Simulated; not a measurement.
Pb (fcc (Cu type), space group No. 225) is relaxed with PBEsol (plane waves, PAW). What lattice parameters of the conventional cell result?

a = 4.935 Å.

Measured, for comparison: a (Å) 4.902 [static lattice; 0 K; as given in Gábor I. Csonka, John P. Perdew, Adrienn Ruzsinszky et al., Physical Review B (2009), arXiv:0903.4037] against 4.935. The calculation is for a static lattice.

Space group Fm-3m (fcc (Cu type)). The cell was relaxed with PBEsol under the symmetry of its start. Scalar-relativistic: spin–orbit coupling is off unless named, which matters more the heavier the elements.

Potentials: the earlier of the program's two PAW sets. The files were generated under PBE; for other functionals the program regenerates the frozen cores, and for LDA and PBEsol the local potential too.
